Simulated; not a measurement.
# Computed properties of LiTaO3

LiTaO$_{3}$:
```xyz
10
Lattice="2.5684 1.4829 4.6002 -2.5684 1.4829 4.6002 0.0000 -2.9657 4.6002" Properties=species:S:1:pos:R:3 pbc="T T T"
Li     0.0000     0.0000     3.9017
Li     0.0000     0.0000    10.8020
Ta     0.0000     0.0000    13.7967
Ta     0.0000     0.0000     6.8964
O      1.0036    -1.3191     7.8468
O     -1.6442    -0.2096     7.8468
O      0.6406     1.5287     7.8468
O     -0.6406    -1.4371     5.5467
O      1.5648     0.1638     5.5467
O     -0.9242     1.2733     5.5467
```

Space group R3c (No. 161); conventional cell a = b = 5.137 Å, c = 13.801 Å, α = β = 90.00°, γ = 120.00°.

Method: plane-wave PAW r²SCAN. Structure relaxed to zero pressure with the same functional. Other levels are named where they apply.

### Cell and energy

```
Property                                                             Result
-----------------------------------------------------  --------------------
Volume per atom                                                    10.51 Å³
Density                                                          7.45 g/cm³
Formation energy from the elements (no fitted shifts)  -282 kJ/mol of atoms
```

### Electronic structure

```
Item                                                                                                                                  Result
------------------------------------------------  ------------------------------------------------------------------------------------------
Band gap                                                                                               4.35 eV (smallest direct gap 4.38 eV)
Valence-band maximum                              off the standard path, at k = (0.146, 0.146, 0.177) in fractions of the reciprocal vectors
Conduction-band minimum                                                                                                                 at Γ
Electron effective mass, band 1 of 2 at the edge                                                              3.1 along x, 0.64 along z (mₑ)
Electron effective mass, band 2 of 2 at the edge                                                              1.2 along x, 0.64 along z (mₑ)
HSE06 gap on the r²SCAN cell                                                                                                         5.42 eV
Gap with spin–orbit coupling                                                                                                         4.23 eV
```

### Mechanics

```
Property                                                                                                                            Result
-----------------------------------------------------------  -----------------------------------------------------------------------------
Bulk modulus (Birch–Murnaghan fit)                                                                                               1270 kbar
Pressure derivative B′                                                                                                                 5.4
Elastic constants (relaxed ions, GPa)                                 C11 = 242, C12 = 53.5, C13 = 84.8, C14 = -7.4, C33 = 285, C44 = 95.5
Mechanical stability                                                                                stable (all eigenvalues of C positive)
Hill bulk and shear moduli                                                                                                134 and 92.9 GPa
Young's modulus                                                                                                                    226 GPa
Poisson's ratio                                                                                                                       0.22
Debye temperature from the elastic constants                                                                                         531 K
Piezoelectric stress constants (proper, relaxed ions, C/m²)  e15 = e24 = 2.93, e16 = e21 = -2.09, e22 = 2.09, e31 = e32 = 0.02, e33 = 1.69
```

### Dielectric response

```
Property                                                                         Result
--------------------------------------------------------  -----------------------------
Electronic dielectric constant ε∞ (DFPT)                      4.61 (xx = yy), 4.66 (zz)
Static dielectric constant ε0 (ions relaxed, cell fixed)      39.7 (xx = yy), 33.8 (zz)
Born charges (a third of the trace)                       Li +1.12, Ta +7.16, O -2.76 e
Largest static χ(2) component                                                   28 pm/V
```

### Phonons

```
Quantity                                                             Value
--------------------------------------------------  ----------------------
Highest zone-centre frequency (without LO–TO term)               27.50 THz
Zone-centre stability                               no imaginary mode at Γ
```

### Charges

```
Quantity                              Result
-------------  -----------------------------
Bader charges  Li +0.91, Ta +3.04, O -1.32 e
```

Measured values beside these (the calculation is for a static lattice, so differences also hold thermal and zero-point effects unless the basis says static lattice):

```tsv
quantity	measured	r²SCAN	basis and source
gap (eV)	3.93	4.35 (4.23 with spin–orbit coupling); HSE06 5.42	experimental column, as cited; temperature not stated; as given in arXiv:1204.4024
ΔH_f (eV/atom)	-2.94	-2.92	room temperature; 298 K; as given in Amanda Wang, Ryan Kingsbury, Matthew McDermott et al., Scientific Reports (2021), doi:10.1038/s41598-021-94550-5
```

The cell was relaxed with r²SCAN under the symmetry of its start. No spin polarisation was allowed. Signs of piezoelectric constants follow the polarity of the cell as given. The references are the lowest solids computed at this level, not always the standard phases (solids in place of the gases). Spin–orbit coupling is left out wherever it is not named.

Potentials: the later of the program's two PAW sets.
